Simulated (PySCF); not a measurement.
**HNO: spin-spin couplings and electronic excitations at several levels of theory**

How much do the spin-spin couplings and electronic excitations of HNO (`N=O`) depend on the level of theory, and what does each level cost?

Computed with PySCF 2.14.0, with density-fitted response routines of our own, on a single molecule in the gas phase. Atoms count from 0, in the outputs and in this text.

**Measured values to compare with.**

NIST CCCBDB Release 22 (SRD 101), experimental dipoles reports, for the gas: dipole moment 1.67 D.

How close the calculation comes is told below.

### 1 The molecule as given

3 atoms, charge 0, multiplicity 1; geometry from: MMFF94s. The atoms were then displaced at random by about 0.03 Å, so the start is not that level's minimum.

Bonds of the start (Å): N0–O1 1.14, N0–H2 1.08.

### 2 Relaxing the molecule at PBE0-D3(BJ)/def2-SVP

The job: settings as JSON, then the geometry in Å.

```
{"job": {"xc": "PBE0", "basis": "def2-SVP", "d3": "d3bj", "grid": 1, "shake": 0.03, "kind": "geom"}, "charge": 0, "multiplicity": 1}
N     -0.021260     0.344990     0.012540
O      0.954900    -0.234900    -0.006470
H     -0.950040    -0.207300    -0.025960
```

The run is started by

```sh
> OMP_NUM_THREADS=1 python probes_run.py task.json out
```

The driver reads the jobs from task.json and runs them one after another.

Output:

```text
step   0  E = -130.22010792  max force = 0.090605
step   1  E = -130.22556681  max force = 0.051278
step   2  E = -130.22787828  max force = 0.028596
step   3  E = -130.22835259  max force = 0.012267
step   4  E = -130.22851880  max force = 0.002637
step   5  E = -130.22852954  max force = 0.000895
step   6  E = -130.22853062  max force = 0.000197
optimisation converged
```

Wall time 1.8 s (1 thread of Arm Neoverse V1, shared host); peak memory 0.23 GiB.

Along the way:

| step | energy from step 0 (eV) | largest force component (eV/Å) |
| --- | --- | --- |
| 0 | 0.0000 | 4.6591 |
| 1 | -0.1485 | 2.6368 |
| 2 | -0.2114 | 1.4705 |
| 3 | -0.2243 | 0.6308 |
| 4 | -0.2289 | 0.1356 |
| 5 | -0.2292 | 0.0460 |
| 6 | -0.2292 | 0.0101 |

Distances of close pairs at the start and the end, largest changes first:

| bond | before (Å) | after (Å) | change (Å) |
| --- | --- | --- | --- |
| N0–O1 | 1.136 | 1.189 | +0.053 |
| N0–H2 | 1.081 | 1.071 | -0.011 |

The end geometry stands in the next job.

| at the end point | value |
| --- | --- |
| point group (found at 0.08 Å tolerance) | Cs |
| rotational constants (GHz, main isotopes) | 554.7, 43.634, 40.452 |
| dipole moment (D) | 1.69 |

### 3 J couplings: B3LYP/def2-TZVP

The job: settings as JSON, then the geometry in Å.

```
{"job": {"kind": "j", "xc": "B3LYP", "basis": "def2-TZVP"}, "charge": 0, "multiplicity": 1}
N     -0.061666     0.400495     0.043377
O      0.942492    -0.232776    -0.020605
H     -0.897560    -0.263027    -0.043337
```

With the program's defaults for keys left out, this is: B3LYP/def2-TZVP indirect spin-spin coupling, non-relativistic, gas phase.

Output:

```text
coarse grid: 2768 points
cycle   1  E = -130.4556711407  dE =  2.833e-01  |g| = 6.405e-01  |ddm| = 1.515e+00
cycle   2  E = -130.0967115780  dE =  3.590e-01  |g| = 1.535e+00  |ddm| = 1.040e+00
cycle   3  E = -130.5302699285  dE = -4.336e-01  |g| = 5.739e-02  |ddm| = 7.387e-01
cycle   4  E = -130.5307941144  dE = -5.242e-04  |g| = 2.126e-02  |ddm| = 6.454e-02
cycle   5  E = -130.5308699596  dE = -7.585e-05  |g| = 8.683e-03  |ddm| = 2.350e-02
cycle   6  E = -130.5308845354  dE = -1.458e-05  |g| = 1.182e-03  |ddm| = 7.388e-03
cycle   7  E = -130.5308847992  dE = -2.638e-07  |g| = 1.595e-04  |ddm| = 7.859e-04
final grid: 27576 points
cycle   8  E = -130.5298668498  dE = -8.729e-06  |g| = 4.392e-03  |ddm| = 1.061e-02
cycle   9  E = -130.5298516332  dE =  1.522e-05  |g| = 1.027e-02  |ddm| = 6.232e-03
cycle  10  E = -130.5298700848  dE = -1.845e-05  |g| = 7.126e-04  |ddm| = 4.330e-03
cycle  11  E = -130.5298701845  dE = -9.965e-08  |g| = 1.157e-04  |ddm| = 6.485e-04
cycle  12  E = -130.5298701870  dE = -2.592e-09  |g| = 2.256e-05  |ddm| = 1.009e-04
cycle  13  E = -130.5298701871  dE = -9.101e-11  |g| = 3.536e-06  |ddm| = 1.221e-05
converged SCF energy = -130.5298701871

Indirect spin-spin couplings (Hz)
  i      j    bonds     total        FC       PSO       DSO        SD
  0 N    1 O    1     21.985   -27.731   -68.773    -0.003   118.492
  0 N    2 H    1     -3.027   -12.351     4.713    -0.220     4.830
  1 O    2 H    2     30.029    -4.338    14.837     0.507    19.023
```

Run time: 1 s. Hardware: 1 thread of Arm Neoverse V1, shared host; peak memory 0.27 GiB.

The basis is not made for couplings: without tight functions at the nuclei these values are rough.

A choice of the couplings up to four bonds, sorted by the number of bonds; isotopes 1H, 15N, 17O:

| pair | bonds | J (Hz) | Fermi contact (Hz) |
| --- | --- | --- | --- |
| N0–O1 | 1 | 22.0 | -27.7 |
| N0–H2 | 1 | -3.0 | -12.4 |
| O1–H2 | 2 | 30.0 | -4.3 |

Quadrupole couplings from the field gradients of the same density:

| atom | isotope | eQq/h (MHz) | η |
| --- | --- | --- | --- |
| O1 | 17O | 19.1 | 0.47 |
| N0 | 14N | -6.862 | 0.79 |

### 4 J couplings: B3LYP/cc-pVTZ

The job: settings as JSON, then the geometry in Å.

```
{"job": {"kind": "j", "xc": "B3LYP", "basis": "cc-pVTZ"}, "charge": 0, "multiplicity": 1}
N     -0.061666     0.400495     0.043377
O      0.942492    -0.232776    -0.020605
H     -0.897560    -0.263027    -0.043337
```

Method: B3LYP/cc-pVTZ indirect spin-spin coupling, non-relativistic, gas phase.

Output:

```text
coarse grid: 2768 points
cycle   1  E = -130.4510995191  dE =  2.818e-01  |g| = 6.464e-01  |ddm| = 3.363e+00
cycle   2  E = -130.0953899278  dE =  3.557e-01  |g| = 1.535e+00  |ddm| = 2.000e+00
cycle   3  E = -130.5261836925  dE = -4.308e-01  |g| = 5.955e-02  |ddm| = 1.439e+00
cycle   4  E = -130.5267335551  dE = -5.499e-04  |g| = 2.287e-02  |ddm| = 1.081e-01
cycle   5  E = -130.5268222001  dE = -8.865e-05  |g| = 8.643e-03  |ddm| = 4.245e-02
cycle   6  E = -130.5268362029  dE = -1.400e-05  |g| = 1.189e-03  |ddm| = 1.147e-02
cycle   7  E = -130.5268364690  dE = -2.661e-07  |g| = 1.553e-04  |ddm| = 1.186e-03
final grid: 27576 points
cycle   8  E = -130.5233560427  dE = -9.047e-06  |g| = 4.127e-03  |ddm| = 1.667e-02
cycle   9  E = -130.5233430685  dE =  1.297e-05  |g| = 9.558e-03  |ddm| = 1.315e-02
cycle  10  E = -130.5233589275  dE = -1.586e-05  |g| = 7.161e-04  |ddm| = 9.035e-03
cycle  11  E = -130.5233590273  dE = -9.972e-08  |g| = 9.299e-05  |ddm| = 1.079e-03
cycle  12  E = -130.5233590288  dE = -1.540e-09  |g| = 2.257e-05  |ddm| = 1.292e-04
cycle  13  E = -130.5233590289  dE = -8.970e-11  |g| = 3.851e-06  |ddm| = 1.974e-05
converged SCF energy = -130.5233590289

Indirect spin-spin couplings (Hz)
  i      j    bonds     total        FC       PSO       DSO        SD
  0 N    1 O    1     17.123   -19.364   -68.924    -0.002   105.413
  0 N    2 H    1      1.134    -8.448     4.682    -0.208     5.108
  1 O    2 H    2     30.318    -4.874    14.949     0.508    19.736
```

Wall time 1.1 s (1 thread of Arm Neoverse V1, shared host); peak memory 0.28 GiB.

This basis has no tight s functions, so the Fermi-contact terms are rough.

In short: J(O1,H2) 30.3 Hz, J(N0,O1) 17.1 Hz, J(N0,H2) 1.1 Hz.

### 5 Spin-spin couplings: B3LYP/6-31G*

The job: settings as JSON, then the geometry in Å.

```
{"job": {"kind": "j", "xc": "B3LYP", "basis": "6-31G*"}, "charge": 0, "multiplicity": 1}
N     -0.061666     0.400495     0.043377
O      0.942492    -0.232776    -0.020605
H     -0.897560    -0.263027    -0.043337
```

With the program's defaults for keys left out, this is: B3LYP/6-31G* indirect spin-spin coupling, non-relativistic, gas phase.

Output:

```text
coarse grid: 2768 points
cycle   1  E = -130.4005049361  dE =  2.950e-01  |g| = 6.425e-01  |ddm| = 1.936e+00
cycle   2  E = -130.0357056115  dE =  3.648e-01  |g| = 1.509e+00  |ddm| = 1.340e+00
cycle   3  E = -130.4813689628  dE = -4.457e-01  |g| = 4.890e-02  |ddm| = 9.650e-01
cycle   4  E = -130.4817888400  dE = -4.199e-04  |g| = 2.159e-02  |ddm| = 6.868e-02
cycle   5  E = -130.4818835110  dE = -9.467e-05  |g| = 6.865e-03  |ddm| = 2.559e-02
cycle   6  E = -130.4818933423  dE = -9.831e-06  |g| = 1.126e-03  |ddm| = 6.652e-03
final grid: 27576 points
cycle   7  E = -130.4645225201  dE =  7.279e-07  |g| = 5.815e-03  |ddm| = 6.404e-03
cycle   8  E = -130.4644930567  dE =  2.946e-05  |g| = 1.384e-02  |ddm| = 1.091e-02
cycle   9  E = -130.4645290441  dE = -3.599e-05  |g| = 7.157e-04  |ddm| = 7.601e-03
cycle  10  E = -130.4645291611  dE = -1.170e-07  |g| = 5.513e-05  |ddm| = 7.729e-04
cycle  11  E = -130.4645291616  dE = -4.847e-10  |g| = 1.841e-05  |ddm| = 4.229e-05
converged SCF energy = -130.4645291616

Indirect spin-spin couplings (Hz)
  i      j    bonds     total        FC       PSO       DSO        SD
  0 N    1 O    1     34.273   -14.927   -59.481     0.009   108.672
  0 N    2 H    1     -9.343   -17.205     4.788    -0.258     3.331
  1 O    2 H    2     25.030    -5.449    15.028     0.476    14.975
```

Wall time 0.55 s (1 thread of Arm Neoverse V1, shared host); peak memory 0.28 GiB.

The basis is not made for couplings: without tight functions at the nuclei these values are rough.

In short: J(N0,O1) 34.3 Hz, J(O1,H2) 25.0 Hz, J(N0,H2) -9.3 Hz.

### 6 Excited states and response: HF/def2-SVPD

The job: settings as JSON, then the geometry in Å.

```
{"job": {"kind": "uv", "xc": "HF", "basis": "def2-SVPD", "ip": true}, "charge": 0, "multiplicity": 1}
N     -0.061666     0.400495     0.043377
O      0.942492    -0.232776    -0.020605
H     -0.897560    -0.263027    -0.043337
```

Level: TDDFT HF/def2-SVPD, vertical, gas phase, core orbitals frozen in the response.

Output:

```text
final grid: 27576 points
cycle   1  E = -129.6103578176  dE =  1.707e-01  |g| = 5.992e-01  |ddm| = 2.049e+00
cycle   2  E = -129.6471967822  dE = -3.684e-02  |g| = 4.935e-01  |ddm| = 7.038e-01
cycle   3  E = -129.6898588569  dE = -4.266e-02  |g| = 5.397e-02  |ddm| = 3.364e-01
cycle   4  E = -129.6907780353  dE = -9.192e-04  |g| = 2.177e-02  |ddm| = 5.738e-02
cycle   5  E = -129.6909805906  dE = -2.026e-04  |g| = 7.188e-03  |ddm| = 3.512e-02
cycle   6  E = -129.6910168953  dE = -3.630e-05  |g| = 3.237e-03  |ddm| = 1.329e-02
cycle   7  E = -129.6910243759  dE = -7.481e-06  |g| = 8.080e-04  |ddm| = 7.923e-03
cycle   8  E = -129.6910247935  dE = -4.177e-07  |g| = 1.544e-04  |ddm| = 2.102e-03
cycle   9  E = -129.6910248143  dE = -2.077e-08  |g| = 3.183e-05  |ddm| = 4.919e-04
cycle  10  E = -129.6910248151  dE = -8.260e-10  |g| = 6.280e-06  |ddm| = 1.022e-04
converged SCF energy = -129.6910248151

Static polarisability (au): isotropic 13.445, principal 9.838 11.973 18.523

Singlet excitations
state   eV       nm        f      main configurations
  1   1.6015    774.2   0.00028   H->L 0.95
  2   7.8235    158.5   0.00129   H-2->L 0.91
  3   8.2926    149.5   0.08523   H->L+1 0.88
  4   9.5489    129.8   0.23790   H-1->L 0.76, H->L+4 0.15
  5   9.9170    125.0   0.00027   H-3->L 0.64, H->L+3 0.29
  6  10.1961    121.6   0.04124   H->L+2 0.48, H->L+4 0.22, H->L+5 0.20
  7  10.7914    114.9   0.00322   H->L+3 0.64, H-3->L 0.30
  8  10.9561    113.2   0.00459   H->L+4 0.48, H->L+2 0.30, H-1->L 0.13
  9  11.9278    103.9   0.00247   H->L+5 0.69, H->L+2 0.17
 10  12.9324     95.9   0.06070   H->L+6 0.83

Triplet excitations (Tamm-Dancoff, eV): 0.5139 4.2333 6.4742 7.1379
Vertical ionisation energy (delta-SCF) = 9.6797 eV
```

It took 0.37 s on 1 thread of Arm Neoverse V1, shared host; peak memory 0.28 GiB.

The orbitals next to the gap, with their largest atomic shares:

| orbital | eV | atoms |
| --- | --- | --- |
| HOMO−3 | -20.55 | O1 57 %, N0 33 %, H2 10 % |
| HOMO−2 | -18.40 | O1 53 %, N0 44 % |
| HOMO−1 | -16.61 | O1 59 %, N0 39 % |
| HOMO | -11.59 | O1 47 %, N0 42 %, H2 11 % |
| LUMO | 2.17 | N0 49 %, O1 41 %, H2 10 % |
| LUMO+1 | 3.40 | H2 42 %, O1 41 %, N0 17 % |
| LUMO+2 | 4.74 | O1 92 %, H2 4 % |

With each of the 10 states as a Gaussian band of 0.4 eV half-width at 1/e, the curve within the window shown has maxima at 150 nm (ε 3,500), 130 nm (ε 9,700) L/(mol cm). Beyond the last state computed it falls off for lack of states. The curve at chosen wavelengths:

```csv
nm,ε (L/mol/cm)
100,439
145,2297
191,0
236,0
282,0
327,0
373,0
418,0
464,0
509,0
555,1
600,3
646,6
691,9
737,11
782,11
828,11
873,9
919,8
964,6
1010,5
1055,4
1101,3
1146,2
1192,2
1237,1
```

Ground-state properties from the same run:

| property | computed | measured |
| --- | --- | --- |
| dipole moment (D) | 1.98 | 1.67 |
| polarisability (Å³) | 1.99 | – |
| HOMO–LUMO gap (eV) | 13.77 | – |
| −ε(HOMO) (eV) | 11.59 | – |

Measured: gas; NIST CCCBDB Release 22 (SRD 101), experimental dipoles.

### 7 Ultraviolet spectrum: LDA/def2-SVPD

The job: settings as JSON, then the geometry in Å.

```
{"job": {"kind": "uv", "xc": "LDA", "basis": "def2-SVPD", "ip": true}, "charge": 0, "multiplicity": 1}
N     -0.061666     0.400495     0.043377
O      0.942492    -0.232776    -0.020605
H     -0.897560    -0.263027    -0.043337
```

Method: TDDFT LDA/def2-SVPD, vertical, gas phase, core orbitals frozen in the response.

Output:

```text
coarse grid: 2768 points
cycle   1  E = -129.3107906103  dE =  2.952e-01  |g| = 5.866e-01  |ddm| = 1.976e+00
cycle   2  E = -128.6868336162  dE =  6.240e-01  |g| = 1.830e+00  |ddm| = 1.483e+00
cycle   3  E = -129.3776253260  dE = -6.908e-01  |g| = 7.015e-02  |ddm| = 1.140e+00
cycle   4  E = -129.3784374996  dE = -8.122e-04  |g| = 2.889e-02  |ddm| = 1.216e-01
cycle   5  E = -129.3785939821  dE = -1.565e-04  |g| = 1.417e-02  |ddm| = 5.377e-02
cycle   6  E = -129.3786422107  dE = -4.823e-05  |g| = 4.088e-04  |ddm| = 1.599e-02
cycle   7  E = -129.3786422550  dE = -4.428e-08  |g| = 1.307e-04  |ddm| = 7.627e-04
final grid: 27576 points
cycle   8  E = -129.4052311199  dE = -9.590e-06  |g| = 1.589e-03  |ddm| = 1.225e-02
cycle   9  E = -129.4052299381  dE =  1.182e-06  |g| = 2.976e-03  |ddm| = 4.284e-03
cycle  10  E = -129.4052315151  dE = -1.577e-06  |g| = 1.183e-03  |ddm| = 2.750e-03
cycle  11  E = -129.4052318097  dE = -2.947e-07  |g| = 1.908e-04  |ddm| = 8.764e-04
cycle  12  E = -129.4052318171  dE = -7.317e-09  |g| = 1.771e-05  |ddm| = 2.514e-04
cycle  13  E = -129.4052318171  dE = -7.651e-11  |g| = 3.753e-06  |ddm| = 2.508e-05
converged SCF energy = -129.4052318171

Static polarisability (au): isotropic 14.978, principal 10.590 13.822 20.521

Singlet excitations
state   eV       nm        f      main configurations
  1   1.3659    907.7   0.00020   H->L 1.00
  2   5.9105    209.8   0.07622   H->L+1 0.99
  3   7.2772    170.4   0.00250   H-1->L 0.98
  4   7.8005    158.9   0.02651   H->L+2 1.00
  5   8.1159    152.8   0.00061   H->L+3 0.98
  6   8.4016    147.6   0.04225   H->L+4 0.98
  7   9.3904    132.0   0.00161   H->L+5 0.96
  8   9.4686    130.9   0.00336   H-3->L 0.98
  9  10.4375    118.8   0.01442   H->L+6 0.77, H-2->L 0.16
 10  10.5383    117.7   0.01177   H->L+7 0.99

Triplet excitations (Tamm-Dancoff, eV): 0.4690 5.3277 6.1299 6.4819
Vertical ionisation energy (delta-SCF) = 10.4581 eV
Vertical electron affinity (delta-SCF) = 0.0309 eV
```

Wall time 1.9 s (1 thread of Arm Neoverse V1, shared host); peak memory 0.28 GiB.

In short: HOMO -5.53 eV, LUMO -4.62 eV; lowest singlet 1.37 eV.

### 8 Excited states and response: PBE/def2-SVPD

The job: settings as JSON, then the geometry in Å.

```
{"job": {"kind": "uv", "xc": "PBE", "basis": "def2-SVPD", "ip": true}, "charge": 0, "multiplicity": 1}
N     -0.061666     0.400495     0.043377
O      0.942492    -0.232776    -0.020605
H     -0.897560    -0.263027    -0.043337
```

Method: TDDFT PBE/def2-SVPD, vertical, gas phase, core orbitals frozen in the response.

Output:

```text
coarse grid: 2768 points
cycle   1  E = -130.1578210799  dE =  2.950e-01  |g| = 5.855e-01  |ddm| = 1.983e+00
cycle   2  E = -129.5419240837  dE =  6.159e-01  |g| = 1.818e+00  |ddm| = 1.491e+00
cycle   3  E = -130.2238526253  dE = -6.819e-01  |g| = 7.033e-02  |ddm| = 1.151e+00
cycle   4  E = -130.2246823539  dE = -8.297e-04  |g| = 2.865e-02  |ddm| = 1.204e-01
cycle   5  E = -130.2248355590  dE = -1.532e-04  |g| = 1.394e-02  |ddm| = 5.348e-02
cycle   6  E = -130.2248833112  dE = -4.775e-05  |g| = 4.455e-04  |ddm| = 1.621e-02
cycle   7  E = -130.2248833699  dE = -5.863e-08  |g| = 1.253e-04  |ddm| = 7.789e-04
final grid: 27576 points
cycle   8  E = -130.2508498353  dE =  3.067e-05  |g| = 1.654e-02  |ddm| = 2.540e-02
cycle   9  E = -130.2503254041  dE =  5.244e-04  |g| = 5.481e-02  |ddm| = 3.859e-02
cycle  10  E = -130.2508989997  dE = -5.736e-04  |g| = 1.890e-03  |ddm| = 3.083e-02
cycle  11  E = -130.2508998827  dE = -8.830e-07  |g| = 4.829e-04  |ddm| = 2.125e-03
cycle  12  E = -130.2508999377  dE = -5.496e-08  |g| = 2.341e-05  |ddm| = 5.517e-04
cycle  13  E = -130.2508999378  dE = -1.304e-10  |g| = 4.118e-06  |ddm| = 2.859e-05
converged SCF energy = -130.2508999378

Static polarisability (au): isotropic 14.942, principal 10.455 13.755 20.616

Singlet excitations
state   eV       nm        f      main configurations
  1   1.5342    808.1   0.00023   H->L 1.00
  2   5.9211    209.4   0.07677   H->L+1 0.99
  3   7.3438    168.8   0.00237   H-1->L 0.97
  4   7.6797    161.4   0.02578   H->L+2 1.00
  5   7.9942    155.1   0.00050   H->L+3 0.98
  6   8.2550    150.2   0.03844   H->L+4 0.98
  7   9.3197    133.0   0.00335   H->L+5 0.95
  8   9.5415    129.9   0.00312   H-3->L 0.98
  9  10.3676    119.6   0.01538   H->L+6 0.73, H-2->L 0.20
 10  10.5014    118.1   0.01138   H->L+7 0.99

Triplet excitations (Tamm-Dancoff, eV): 0.4820 5.1802 6.0471 6.1094
Vertical ionisation energy (delta-SCF) = 10.2939 eV
Vertical electron affinity (delta-SCF) = -0.1414 eV
```

Run time: 2.7 s. Hardware: 1 thread of Arm Neoverse V1, shared host; peak memory 0.28 GiB.

This run: HOMO -5.45 eV, LUMO -4.34 eV; lowest singlet 1.53 eV.

### 9 Ultraviolet spectrum: B3LYP/def2-SVPD

The job: settings as JSON, then the geometry in Å.

```
{"job": {"kind": "uv", "xc": "B3LYP", "basis": "def2-SVPD", "ip": true}, "charge": 0, "multiplicity": 1}
N     -0.061666     0.400495     0.043377
O      0.942492    -0.232776    -0.020605
H     -0.897560    -0.263027    -0.043337
```

With the program's defaults for keys left out, this is: TDDFT B3LYP/def2-SVPD, vertical, gas phase, core orbitals frozen in the response.

Output:

```text
coarse grid: 2768 points
cycle   1  E = -130.2890611519  dE =  2.734e-01  |g| = 5.983e-01  |ddm| = 1.974e+00
cycle   2  E = -129.9534928760  dE =  3.356e-01  |g| = 1.446e+00  |ddm| = 1.185e+00
cycle   3  E = -130.3594303575  dE = -4.059e-01  |g| = 4.682e-02  |ddm| = 8.477e-01
cycle   4  E = -130.3598186640  dE = -3.883e-04  |g| = 1.152e-02  |ddm| = 5.702e-02
cycle   5  E = -130.3598414835  dE = -2.282e-05  |g| = 3.122e-03  |ddm| = 1.115e-02
cycle   6  E = -130.3598434746  dE = -1.991e-06  |g| = 9.689e-04  |ddm| = 3.339e-03
final grid: 27576 points
cycle   7  E = -130.3824372300  dE = -2.742e-06  |g| = 5.720e-03  |ddm| = 1.502e-02
cycle   8  E = -130.3824078690  dE =  2.936e-05  |g| = 1.379e-02  |ddm| = 1.147e-02
cycle   9  E = -130.3824433717  dE = -3.550e-05  |g| = 7.428e-04  |ddm| = 7.859e-03
cycle  10  E = -130.3824435011  dE = -1.294e-07  |g| = 4.840e-05  |ddm| = 8.292e-04
cycle  11  E = -130.3824435015  dE = -4.000e-10  |g| = 2.413e-05  |ddm| = 8.167e-05
converged SCF energy = -130.3824435015

Static polarisability (au): isotropic 14.432, principal 10.292 13.273 19.730

Singlet excitations
state   eV       nm        f      main configurations
  1   1.5667    791.4   0.00025   H->L 1.00
  2   6.4179    193.2   0.07531   H->L+1 0.99
  3   7.4661    166.1   0.00192   H-1->L 0.99
  4   8.2138    150.9   0.02918   H->L+2 0.98
  5   8.5168    145.6   0.00082   H->L+3 0.99
  6   8.7729    141.3   0.05636   H->L+4 0.94
  7   9.6348    128.7   0.00288   H-3->L 0.99
  8   9.8461    125.9   0.00501   H->L+5 0.90
  9  10.5316    117.7   0.07896   H-2->L 0.64, H->L+6 0.20
 10  11.0772    111.9   0.01136   H->L+7 0.99

Triplet excitations (Tamm-Dancoff, eV): 0.5422 5.6914 5.7509 6.1848
Vertical ionisation energy (delta-SCF) = 10.5817 eV
Vertical electron affinity (delta-SCF) = 0.0134 eV
```

Wall time 2.5 s (1 thread of Arm Neoverse V1, shared host); peak memory 0.28 GiB.

In short: HOMO -6.95 eV, LUMO -3.25 eV; lowest singlet 1.57 eV.

### 10 Ultraviolet spectrum: PBE0/def2-SVPD

The job: settings as JSON, then the geometry in Å.

```
{"job": {"kind": "uv", "xc": "PBE0", "basis": "def2-SVPD", "ip": true}, "charge": 0, "multiplicity": 1}
N     -0.061666     0.400495     0.043377
O      0.942492    -0.232776    -0.020605
H     -0.897560    -0.263027    -0.043337
```

Method: TDDFT PBE0/def2-SVPD, vertical, gas phase, core orbitals frozen in the response.

Output:

```text
coarse grid: 2768 points
cycle   1  E = -130.1549336917  dE =  2.618e-01  |g| = 5.704e-01  |ddm| = 1.976e+00
cycle   2  E = -129.9035622892  dE =  2.514e-01  |g| = 1.285e+00  |ddm| = 1.080e+00
cycle   3  E = -130.2196696838  dE = -3.161e-01  |g| = 4.389e-02  |ddm| = 7.545e-01
cycle   4  E = -130.2200019074  dE = -3.322e-04  |g| = 1.080e-02  |ddm| = 4.247e-02
cycle   5  E = -130.2200212318  dE = -1.932e-05  |g| = 2.822e-03  |ddm| = 7.256e-03
cycle   6  E = -130.2200227871  dE = -1.555e-06  |g| = 9.044e-04  |ddm| = 3.296e-03
final grid: 27576 points
cycle   7  E = -130.2393837314  dE =  1.128e-05  |g| = 1.157e-02  |ddm| = 1.922e-02
cycle   8  E = -130.2392783138  dE =  1.054e-04  |g| = 2.647e-02  |ddm| = 2.090e-02
cycle   9  E = -130.2394084575  dE = -1.301e-04  |g| = 1.638e-04  |ddm| = 1.472e-02
cycle  10  E = -130.2394084637  dE = -6.209e-09  |g| = 9.282e-05  |ddm| = 2.541e-04
cycle  11  E = -130.2394084653  dE = -1.683e-09  |g| = 3.020e-05  |ddm| = 1.047e-04
cycle  12  E = -130.2394084655  dE = -1.757e-10  |g| = 2.451e-06  |ddm| = 2.130e-05
converged SCF energy = -130.2394084655

Static polarisability (au): isotropic 14.209, principal 10.184 13.080 19.362

Singlet excitations
state   eV       nm        f      main configurations
  1   1.5211    815.1   0.00024   H->L 1.00
  2   6.6478    186.5   0.07735   H->L+1 0.99
  3   7.5434    164.4   0.00192   H-1->L 0.99
  4   8.4727    146.3   0.03063   H->L+2 0.97
  5   8.7710    141.4   0.00078   H->L+3 0.99
  6   9.0006    137.8   0.06102   H->L+4 0.92
  7   9.7355    127.4   0.00266   H-3->L 0.98
  8  10.0859    122.9   0.00729   H->L+5 0.86, H-2->L 0.09
  9  10.6835    116.1   0.08825   H-2->L 0.66, H->L+6 0.16
 10  11.3367    109.4   0.07559   H->L+6 0.80, H-2->L 0.10

Triplet excitations (Tamm-Dancoff, eV): 0.4426 5.6488 5.8409 6.1738
Vertical ionisation energy (delta-SCF) = 10.4747 eV
Vertical electron affinity (delta-SCF) = -0.0473 eV
```

Run time: 2.3 s. Hardware: 1 thread of Arm Neoverse V1, shared host; peak memory 0.28 GiB.

This run: HOMO -7.15 eV, LUMO -2.89 eV; lowest singlet 1.52 eV.

(Part 1 of 2 ends here.)
